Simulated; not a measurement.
# PH₂+ (triplet): one geometry, many settings at distance P1–H2 = 2.304 Å

What do other methods and options give for PH₂+ (triplet) at this geometry, and how long do they take?

The runs use an electronic-structure code, Gaussian basis; the settings change from run to run.

20 further runs of the same task are left out: 16 that didn't finish, 4 set aside as unsound or not needed.

## (1) What is computed

The geometry derives from a PBE0/def2-TZVP stationary point (not a proven minimum). One bond is set to the value named and the two fragments are kept rigid.

3 atoms, charge 1, spin multiplicity 3.

Atoms are counted from 1 here; the program's logs count them from 0.

Bond lengths: P1–H3 1.416 Å.

## (2) MRCISD+Q(2,3)/cc-pVDZ

File in.yaml:

```yaml
crystal:
  periodic: [false, false, false]
  atoms:
    - {symbol: P, position_ang: [0.000000, -0.054923, 0.023753]}
    - {symbol: H, position_ang: [0.000000, 1.058439, -1.993384]}
    - {symbol: H, position_ang: [0.000000, 0.629342, 1.263471]}
basis:
  gaussian: {orbitals: cc-pVDZ}
total_charge: 1
magnetization: {spin_polarized: false, initial_magnetization: 2}
hamiltonian: {pseudopotentials: {relativity: none}}
correlation: {method: fic_mrcisd_q, electrons: outside_noble_gas, active_space: {window: {electrons: 2, orbitals: 3}}}
accuracy: high
```

On the command line:

```console
$ dft run in.yaml --threads 1 --pin off --events-out ev --progress --plain --max-ram 2393MiB
```

Standard output, shortened:

```text
Functional definition: HF
  name "HF"
  cite "Fock, Z. Phys. 61, 126 (1930) doi:10.1007/BF01340294"
  parent pbe
[...]
524 factors; integrals over basis functions are off by at most 3.7e-9 eV
[...]
mean field -9290.87112424 eV, -341.4332162372 hartree, gradient 9.7e-9 eV, S^2 2.000000; 7 other end points of the search recorded, 0 dependent functions left out
reference -9290.87112424 eV, -341.4332162372 hartree; 9, 7 occupied and 19, 21 virtual orbitals, 524 factors
state -9290.87112424 eV, -341.4332162372 hartree
contracted CI cycle   1: correlation 0.00000000 eV, 0.0000000000 hartree, residual 1.16e1 eV
contracted CI cycle   2: correlation -2.74288840 eV, -0.1007992894 hartree, residual 1.95e0 eV
contracted CI cycle   3: correlation -2.85896737 eV, -0.1050651131 hartree, residual 8.15e-1 eV
contracted CI cycle   4: correlation -2.88038798 eV, -0.1058523058 hartree, residual 3.78e-1 eV
contracted CI cycle   5: correlation -2.88573065 eV, -0.1060486454 hartree, residual 1.93e-1 eV
contracted CI cycle   6: correlation -2.88704082 eV, -0.1060967931 hartree, residual 9.30e-2 eV
contracted CI cycle   7: correlation -2.88727581 eV, -0.1061054290 hartree, residual 3.54e-2 eV
contracted CI cycle   8: correlation -2.88730925 eV, -0.1061066578 hartree, residual 1.28e-2 eV
contracted CI cycle   9: correlation -2.88731415 eV, -0.1061068381 hartree, residual 5.69e-3 eV
contracted CI cycle  10: correlation -2.88731508 eV, -0.1061068722 hartree, residual 2.36e-3 eV
contracted CI cycle  11: correlation -2.88731521 eV, -0.1061068770 hartree, residual 8.95e-4 eV
contracted CI cycle  12: correlation -2.88731523 eV, -0.1061068776 hartree, residual 2.77e-4 eV
contracted CI cycle  13: correlation -2.88731523 eV, -0.1061068776 hartree, residual 9.76e-5 eV
contracted CI cycle  14: correlation -2.88731523 eV, -0.1061068776 hartree, residual 4.56e-5 eV
contracted CI cycle  15: correlation -2.88731523 eV, -0.1061068777 hartree, residual 1.73e-5 eV
contracted CI cycle  16: correlation -2.88731523 eV, -0.1061068777 hartree, residual 5.02e-6 eV
contracted CI cycle  17: correlation -2.88731523 eV, -0.1061068777 hartree, residual 1.51e-6 eV
contracted CI cycle  18: correlation -2.88731523 eV, -0.1061068777 hartree, residual 4.68e-7 eV
contracted CI cycle  19: correlation -2.88731523 eV, -0.1061068777 hartree, residual 1.61e-7 eV
state -9290.87112424 eV, -341.4332162372 hartree; corrected -9294.04602785 eV, -341.5498917930 hartree
WARN: 1 active orbitals are nearly empty or full. The corrections depend on them more than the energy does, and are more stable in an active space without them
Total energy: -9294.04602785 eV, -341.5498917930 hartree
```

Run time: 0.93 s. Hardware: 1 thread of Arm Neoverse V2, shared host.

From the report: 4 determinants; active occupations 1.00, 1.00, 0.00. The report marks this result as in doubt.

## (3) CASCI(8,5)/def2-mTZVP

File in.yaml:

```yaml
crystal:
  periodic: [false, false, false]
  atoms:
    - {symbol: P, position_ang: [0.000000, -0.054923, 0.023753]}
    - {symbol: H, position_ang: [0.000000, 1.058439, -1.993384]}
    - {symbol: H, position_ang: [0.000000, 0.629342, 1.263471]}
basis:
  gaussian: {orbitals: def2-mTZVP, fitting: {mean_field: def2-universal-jkfit}}
total_charge: 1
magnetization: {spin_polarized: false, initial_magnetization: 2}
correlation: {active_space: {window: {electrons: 8, orbitals: 5}, fixed_orbitals: true, states: [{multiplicity: 3, weights: [1, 1, 1, 0.5]}], root: 1}}
scf: {lower_state_search: off}
output: {forces: true}
```

Launched as before.

Standard output, shortened:

```text
Functional definition: HF
  name "HF"
  cite "Fock, Z. Phys. 61, 126 (1930) doi:10.1007/BF01340294"
  parent pbe
[...]
164 factors; integrals over basis functions are off by at most 1.2e0 eV
[...]
mean field -9290.77684822 eV, -341.4297516574 hartree, gradient 2.2e-6 eV, S^2 2.000000; 0 other end points of the search recorded, 0 dependent functions left out
reference -9290.77684822 eV, -341.4297516574 hartree; 9, 7 occupied and 19, 21 virtual orbitals, 164 factors
state -9290.77694186 eV, -341.4297550984 hartree
state -9286.42559696 eV, -341.2698461229 hartree
state -9282.27032286 eV, -341.1171426162 hartree
state -9278.05326140 eV, -340.9621684662 hartree
[...]
Total energy: -9286.42559696 eV, -341.2698461229 hartree
Atom 0 at     0.000000    -0.054923     0.023753 Å, force    -0.000000    -1.298814    -0.961172 eV/Å
Atom 1 at     0.000000     1.058439    -1.993384 Å, force    -0.000000     0.279043     0.101760 eV/Å
Atom 2 at     0.000000     0.629342     1.263471 Å, force     0.000000     1.019771     0.859412 eV/Å
Dipole moment:    -0.000000     0.204803     0.053142 e Å
Checks for a lower state left out: starts, cluster_reference, orbital_swaps, neighbouring_geometries, increment
```

It took 0.12 s on 1 thread of Arm Neoverse V2, shared host.


## (4) MRCISD+Q(relaxed)(4,6)/cc-pVDZ

File in.yaml:

```yaml
crystal:
  periodic: [false, false, false]
  atoms:
    - {symbol: P, position_ang: [0.000000, -0.054923, 0.023753]}
    - {symbol: H, position_ang: [0.000000, 1.058439, -1.993384]}
    - {symbol: H, position_ang: [0.000000, 0.629342, 1.263471]}
basis:
  gaussian: {orbitals: cc-pVDZ}
total_charge: 1
magnetization: {spin_polarized: false, initial_magnetization: 2}
correlation: {method: fic_mrcisd_q_relaxed, electrons: all, active_space: {window: {electrons: 4, orbitals: 6}, states: [{multiplicity: 3, weights: [0.5, 1]}]}}
```

Launched as before.

Standard output, shortened:

```text
Functional definition: HF
  name "HF"
  cite "Fock, Z. Phys. 61, 126 (1930) doi:10.1007/BF01340294"
  parent pbe
[...]
491 factors; integrals over basis functions are off by at most 1.4e-7 eV
[...]
mean field -9290.87112421 eV, -341.4332162362 hartree, gradient 1.6e-6 eV, S^2 2.000000; 7 other end points of the search recorded, 0 dependent functions left out
reference -9290.87112421 eV, -341.4332162362 hartree; 9, 7 occupied and 19, 21 virtual orbitals, 491 factors
state -9291.76518263 eV, -341.4660722771 hartree
state -9290.86396440 eV, -341.4329531180 hartree
contracted CI cycle   1: correlation 0.00000000 eV, 0.0000000000 hartree, residual 1.28e1 eV
contracted CI cycle   2: correlation -2.27448751 eV, -0.0835858744 hartree, residual 2.63e0 eV
contracted CI cycle   3: correlation -2.39011026 eV, -0.0878349321 hartree, residual 9.33e-1 eV
[...]
contracted CI cycle   2: correlation -2.00427762 eV, -0.0736558438 hartree, residual 2.66e0 eV
contracted CI cycle   3: correlation -2.11954406 eV, -0.0778918076 hartree, residual 8.04e-1 eV
contracted CI cycle   4: correlation -2.13371089 eV, -0.0784124291 hartree, residual 3.11e-1 eV
contracted CI cycle   5: correlation -2.13590326 eV, -0.0784929969 hartree, residual 1.41e-1 eV
contracted CI cycle   6: correlation -2.13632117 eV, -0.0785083548 hartree, residual 5.88e-2 eV
contracted CI cycle   7: correlation -2.13639641 eV, -0.0785111198 hartree, residual 2.43e-2 eV
contracted CI cycle   8: correlation -2.13640854 eV, -0.0785115656 hartree, residual 9.06e-3 eV
contracted CI cycle   9: correlation -2.13641050 eV, -0.0785116379 hartree, residual 3.80e-3 eV
contracted CI cycle  10: correlation -2.13641089 eV, -0.0785116519 hartree, residual 1.83e-3 eV
state -9290.86396440 eV, -341.4329531180 hartree; corrected -9293.10334664 eV, -341.5152488973 hartree
Total energy: -9293.51054870 eV, -341.5302132969 hartree
```

Wall time 1.9 s (1 thread of Arm Neoverse V2, shared host).

From the report: 100 determinants; active occupations (of the averaged states) 1.89, 1.01, 0.70, 0.37, 0.02, 0.01.

## (5) CISDT/cc-pVDZ

in.yaml: that of step 4 with these lines changed.

```diff
@@ -10,2 +10,2 @@
 magnetization: {spin_polarized: false, initial_magnetization: 2}
-correlation: {method: fic_mrcisd_q_relaxed, electrons: all, active_space: {window: {electrons: 4, orbitals: 6}, states: [{multiplicity: 3, weights: [0.5, 1]}]}}
+correlation: {active_space: {ras: {orbitals: [2, 2, 19], electrons: 6, max_holes: 3, max_particles: 3}, fixed_orbitals: true}}
```

The command is unchanged.

Standard output:

```text
Functional definition: HF
  name "HF"
  cite "Fock, Z. Phys. 61, 126 (1930) doi:10.1007/BF01340294"
  parent pbe
  exchange = exact_x
  correlation = 0
281 factors; integrals over basis functions are off by at most 1.4e-3 eV
mean field evaluation 1: about -9289.6880 eV, gradient 8.2e0 eV
mean field evaluation 2: about -9289.6891 eV, gradient 8.2e0 eV
mean field evaluation 4: about -9290.5487 eV, gradient 1.2e0 eV
mean field evaluation 8: about -9290.4426 eV, gradient 8.9e-1 eV
mean field evaluation 16: about -9290.8711 eV, gradient 1.4e-6 eV
mean field evaluation 32: about -9290.0032 eV, gradient 3.0e-6 eV
mean field evaluation 64: about -9290.0032 eV, gradient 2.7e-5 eV
mean field -9290.87109727 eV, -341.4332152461 hartree, gradient 1.4e-6 eV, S^2 2.000000; 7 other end points of the search recorded, 0 dependent functions left out
reference -9290.87109727 eV, -341.4332152461 hartree; 9, 7 occupied and 19, 21 virtual orbitals, 281 factors
state -9294.06832890 eV, -341.5507113415 hartree
Total energy: -9294.06832890 eV, -341.5507113415 hartree
```

It took 0.69 s on 1 thread of Arm Neoverse V2, shared host.

From the report: 85,112 determinants.

## (6) NEVPT4(SD)(2,4)/6-31G

File in.yaml:

```yaml
crystal:
  periodic: [false, false, false]
  atoms:
    - {symbol: P, position_ang: [0.000000, -0.054923, 0.023753]}
    - {symbol: H, position_ang: [0.000000, 1.058439, -1.993384]}
    - {symbol: H, position_ang: [0.000000, 0.629342, 1.263471]}
basis:
  gaussian: {orbitals: 6-31G}
total_charge: 1
magnetization: {spin_polarized: false, initial_magnetization: 2}
correlation: {method: fic_nevpt4_sd, electrons: all, active_space: {window: {electrons: 2, orbitals: 4}}}
```

Same command.

Standard output:

```text
Functional definition: HF
  name "HF"
  cite "Fock, Z. Phys. 61, 126 (1930) doi:10.1007/BF01340294"
  parent pbe
  exchange = exact_x
  correlation = 0
204 factors; integrals over basis functions are off by at most 2.5e-4 eV
mean field evaluation 1: about -9288.5138 eV, gradient 7.3e0 eV
mean field evaluation 2: about -9288.5157 eV, gradient 7.3e0 eV
mean field evaluation 4: about -9289.2887 eV, gradient 8.7e-1 eV
mean field evaluation 8: about -9289.2298 eV, gradient 5.0e-1 eV
mean field evaluation 16: about -9289.5637 eV, gradient 8.6e-7 eV
mean field evaluation 32: about -9288.7273 eV, gradient 1.5e-5 eV
mean field evaluation 64: about -9288.7272 eV, gradient 2.9e-2 eV
mean field -9289.56370744 eV, -341.3851695559 hartree, gradient 8.5e-7 eV, S^2 2.000000; 7 other end points of the search recorded, 0 dependent functions left out
reference -9289.56370744 eV, -341.3851695559 hartree; 9, 7 occupied and 8, 10 virtual orbitals, 204 factors
state -9289.58487220 eV, -341.3859473466 hartree
state -9289.58487220 eV, -341.3859473466 hartree; corrected -9291.00973382 eV, -341.4383100453 hartree
Total energy: -9291.00973382 eV, -341.4383100453 hartree
```

Run time: 0.48 s. Hardware: 1 thread of Arm Neoverse V2, shared host.

From the report: 8 determinants; active occupations 1.00, 1.00, 0.00, 0.00.

## (7) NEVPT2(4,3)/6-31G*

File in.yaml:

```yaml
crystal:
  periodic: [false, false, false]
  atoms:
    - {symbol: P, position_ang: [0.000000, -0.054923, 0.023753]}
    - {symbol: H, position_ang: [0.000000, 1.058439, -1.993384]}
    - {symbol: H, position_ang: [0.000000, 0.629342, 1.263471]}
basis:
  gaussian: {orbitals: "6-31G*"}
total_charge: 1
magnetization: {spin_polarized: false, initial_magnetization: 2}
correlation: {method: sc_nevpt2, electrons: outside_noble_gas, active_space: {window: {electrons: 4, orbitals: 3}}}
```

The command is unchanged.

Standard output, shortened:

```text
Functional definition: HF
  name "HF"
  cite "Fock, Z. Phys. 61, 126 (1930) doi:10.1007/BF01340294"
  parent pbe
[...]
229 factors; integrals over basis functions are off by at most 8.6e-4 eV
[...]
mean field -9290.20638608 eV, -341.4087875605 hartree, gradient 2.4e-6 eV, S^2 2.000000; 7 other end points of the search recorded, 0 dependent functions left out
reference -9290.20638608 eV, -341.4087875605 hartree; 9, 7 occupied and 14, 16 virtual orbitals, 229 factors
state -9290.20638608 eV, -341.4087875605 hartree
state -9290.20638608 eV, -341.4087875605 hartree; corrected -9292.06490484 eV, -341.4770868652 hartree
WARN: 1 active orbitals are nearly empty or full. The corrections depend on them more than the energy does, and are more stable in an active space without them
Total energy: -9292.06490484 eV, -341.4770868652 hartree
```

It took 0.3 s on 1 thread of Arm Neoverse V2, shared host.

From the report: 4 determinants; active occupations 2.00, 1.00, 1.00. The report marks this result as in doubt.

## (8) CASSCF(4,9)/cc-pVDZ

File in.yaml:

```yaml
crystal:
  periodic: [false, false, false]
  atoms:
    - {symbol: P, position_ang: [0.000000, -0.054923, 0.023753]}
    - {symbol: H, position_ang: [0.000000, 1.058439, -1.993384]}
    - {symbol: H, position_ang: [0.000000, 0.629342, 1.263471]}
basis:
  gaussian: {orbitals: cc-pVDZ}
total_charge: 1
magnetization: {spin_polarized: false, initial_magnetization: 2}
correlation: {active_space: {window: {electrons: 4, orbitals: 9}}}
output: {forces: true}
```

Launched as before.

Standard output, shortened:

```text
Functional definition: HF
  name "HF"
  cite "Fock, Z. Phys. 61, 126 (1930) doi:10.1007/BF01340294"
  parent pbe
[...]
281 factors; integrals over basis functions are off by at most 1.4e-3 eV
[...]
mean field -9290.87109727 eV, -341.4332152461 hartree, gradient 1.4e-6 eV, S^2 2.000000; 7 other end points of the search recorded, 0 dependent functions left out
reference -9290.87109727 eV, -341.4332152461 hartree; 9, 7 occupied and 19, 21 virtual orbitals, 281 factors
state -9292.48506358 eV, -341.4925274139 hartree
[...]
Total energy: -9292.48506358 eV, -341.4925274139 hartree
Atom 0 at     0.000000    -0.054923     0.023753 Å, force    -0.000000     0.440239    -1.357077 eV/Å
Atom 1 at     0.000000     1.058439    -1.993384 Å, force    -0.000000    -0.643063     1.444870 eV/Å
Atom 2 at     0.000000     0.629342     1.263471 Å, force     0.000000     0.202823    -0.087792 eV/Å
Dipole moment:     0.000000     0.177272    -0.117863 e Å
```

Wall time 3.6 s (1 thread of Arm Neoverse V2, shared host).

From the report: 1,296 determinants; active occupations 1.89, 1.00, 0.99, 0.08, 0.01, 0.01, 0.01, 0.01, 0.00.

## (9) CCSDT(Q) on UHF/def2-SVPD

File in.yaml:

```yaml
crystal:
  periodic: [false, false, false]
  atoms:
    - {symbol: P, position_ang: [0.000000, -0.054923, 0.023753]}
    - {symbol: H, position_ang: [0.000000, 1.058439, -1.993384]}
    - {symbol: H, position_ang: [0.000000, 0.629342, 1.263471]}
basis:
  gaussian: {orbitals: def2-SVPD}
total_charge: 1
magnetization: {spin_polarized: true, initial_magnetization: 2}
correlation: {method: ccsdt_q, electrons: valence}
accuracy: high
```

The command is unchanged.

Standard output, shortened:

```text
Functional definition: HF
  name "HF"
  cite "Fock, Z. Phys. 61, 126 (1930) doi:10.1007/BF01340294"
  parent pbe
[...]
694 factors; integrals over basis functions are off by at most 3.4e-9 eV
[...]
mean field -9288.32493541 eV, -341.3396455234 hartree, gradient 2.4e-8 eV, S^2 2.170396; 5 other end points of the search recorded, 0 dependent functions left out
determinant -9288.32493541 eV, -341.3396455234 hartree, with singles and doubles -9291.20017930 eV, -341.4453087877 hartree
determinant -9287.22787153 eV, -341.2993291696 hartree, with singles and doubles -9290.03333679 eV, -341.4024281162 hartree
determinant -9285.68026605 eV, -341.2424557174 hartree, with singles and doubles -9288.36083037 eV, -341.3409646391 hartree
5 core orbitals not correlated: weight in the atoms' cores, before any rotation towards them, 1.000 or more for the frozen orbitals, at most 0.000 for the correlated occupied ones
reference -9288.32493541 eV, -341.3396455234 hartree; 4, 2 occupied and 31, 33 virtual orbitals, 694 factors
second order -2.03413962 eV of doubles, -0.00000000 eV of singles
cycle   1  -2.49902088 eV  change   -4.6e-1 eV  update   6.9e-2
[...]
cycle  40  -3.02863574 eV  change  -2.4e-10 eV  update  3.9e-10
perturbative correction -0.00447006 eV, -0.0001642717 hartree
Total energy: -9291.35804121 eV, -341.4511101057 hartree
```

Wall time 9 s (1 thread of Arm Neoverse V2, shared host).

From the report: ⟨S²⟩ of the determinant 2.170 (pure triplet: 2.00); correlation -3.0331 eV; T1 0.061; largest double amplitude 0.16.

## (10) CCSDT on UHF/def2-mTZVP

in.yaml: that of step 9 with these lines changed.

```diff
@@ -7,6 +7,7 @@
 basis:
-  gaussian: {orbitals: def2-SVPD}
+  gaussian: {orbitals: def2-mTZVP}
 total_charge: 1
 magnetization: {spin_polarized: true, initial_magnetization: 2}
-correlation: {method: ccsdt_q, electrons: valence}
-accuracy: high
+correlation: {method: ccsdt, electrons: outside_noble_gas, diis_vectors: 12}
+scf: {lower_state_search: off}
+output: {forces: true}
```

Same command.

Standard output, shortened:

```text
Functional definition: HF
  name "HF"
  cite "Fock, Z. Phys. 61, 126 (1930) doi:10.1007/BF01340294"
  parent pbe
[...]
425 factors; integrals over basis functions are off by at most 1.5e-7 eV
[...]
mean field -9291.10722391 eV, -341.4418927400 hartree, gradient 2.2e-6 eV, S^2 2.166806; 0 other end points of the search recorded, 0 dependent functions left out
5 core orbitals not correlated: weight in the atoms' cores, before any rotation towards them, 1.000 or more for the frozen orbitals, at most 0.000 for the correlated occupied ones
reference -9291.10722391 eV, -341.4418927400 hartree; 4, 2 occupied and 19, 21 virtual orbitals, 425 factors
second order -1.73109949 eV of doubles, -0.00000000 eV of singles
cycle   1  -2.13833396 eV  change   -4.1e-1 eV  update   6.4e-2
[...]
cycle  21  -2.63510330 eV  change   -4.3e-7 eV  update   3.3e-7
[...]
Total energy: -9293.74232721 eV, -341.5387310002 hartree
Atom 0 at     0.000000    -0.054923     0.023753 Å, force     0.000000     0.437649    -1.822661 eV/Å
Atom 1 at     0.000000     1.058439    -1.993384 Å, force     0.000000    -0.755362     1.562261 eV/Å
Atom 2 at     0.000000     0.629342     1.263471 Å, force     0.000000     0.317713     0.260400 eV/Å
Dipole moment:    -0.000000     0.185753    -0.086448 e Å
Checks for a lower state left out: starts, cluster_reference, orbital_swaps, neighbouring_geometries, increment
```

Wall time 4.2 s (1 thread of Arm Neoverse V2, shared host).

From the report: ⟨S²⟩ of the determinant 2.167 (pure triplet: 2.00); correlation -2.6351 eV; T1 0.059; largest double amplitude 0.17.

## (11) All runs side by side

Where basis and cores are those of an earlier FCI/cc-pVDZ run (-9294.1226 eV), and the state is the same kind, the miss against it is given. † marks a result that the program doubts.

```
                                                  level         correlated  functions  energy (eV)  from FCI (meV)    time
                                MRCISD+Q(2,3)/cc-pVDZ †  outside noble gas         28   -9294.0460                  0.93 s
   CASCI(8,5)/def2-mTZVP (excited root 1 of an average)                            28   -9286.4256                  0.12 s
MRCISD+Q(relaxed)(4,6)/cc-pVDZ (mean of several states)                all         28   -9293.5105                   1.9 s
                                          CISDT/cc-pVDZ  outside noble gas         28   -9294.0683            54.3  0.69 s
                                  NEVPT4(SD)(2,4)/6-31G                all         17   -9291.0097                  0.48 s
                                   NEVPT2(4,3)/6-31G* †  outside noble gas         23   -9292.0649                   0.3 s
                                    CASSCF(4,9)/cc-pVDZ                            28   -9292.4851          1637.5   3.6 s
                              CCSDT(Q) on UHF/def2-SVPD            valence         40   -9291.3580                     9 s
                                CCSDT on UHF/def2-mTZVP  outside noble gas         28   -9293.7423                   4.2 s
```

## (12) Summary of results

```
quantity                                                         value
    runs                                                             9
quickest  CASCI(8,5)/def2-mTZVP (excited root 1 of an average), 0.12 s
 slowest                                CCSDT(Q) on UHF/def2-SVPD, 9 s
```

In words: Total energies in different bases, with other cores or another treatment of relativity can't be set against each other. CCSDT(Q) on UHF/def2-SVPD took 75 times as long as CASCI(8,5)/def2-mTZVP (excited root 1 of an average); the jobs differ in more than the method. Hartree-Fock, CASSCF and CASCI lack dynamic correlation by design.
